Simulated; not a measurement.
With PBEsol in a plane-wave PAW code, ZrB2 in the hexagonal phase (P6/mmm; Zr on 1a, B on 2d) relaxes to a = 3.155 Å, c = 3.507 Å. Its formation energy from the elements is -1.08 eV/atom, with no fitted shifts.

Electronic character: metallic (no gap). Gap from PBEsol with spin–orbit coupling: none (metallic).

The bulk modulus is 250 GPa. The relaxed-ion elastic constants in GPa are C11 = 587, C12 = 56.1, C13 = 129, C33 = 454, C44 = 266. The elastic constants imply a Debye temperature near 947 K. The highest mode at Γ lies at 786 cm⁻¹.

Measured, for comparison: a (Å) 3.170 [room temperature; as given in Yanhui Zhang, Alessandro Lunghi, Stefano Sanvito, Acta Materialia (2020), arXiv:1911.03307] against 3.155; c (Å) 3.532 [room temperature; as given in Yanhui Zhang, Alessandro Lunghi, Stefano Sanvito, Acta Materialia (2020), arXiv:1911.03307] against 3.507; C11 (GPa) 568 [room temperature; as given in Yanhui Zhang, Alessandro Lunghi, Stefano Sanvito, Acta Materialia (2020), arXiv:1911.03307] against 587. The calculation is for a static lattice.

The cell was relaxed with PBEsol under the symmetry of its start; of distortions, only those at the zone centre were tested. No spin polarisation was allowed. As this level gives no gap, shear constants depend on the k-mesh and smearing (Fermi–Dirac, 0.1 eV here). As this level gives no gap, phonon frequencies hold no LO–TO term and depend on the k-mesh and smearing (Fermi–Dirac, 0.1 eV here). The references are the lowest solids computed at this level, not always the standard phases. Scalar-relativistic: spin–orbit coupling is off unless named, which matters more the heavier the elements.

Potentials: the later of the program's two PAW sets.
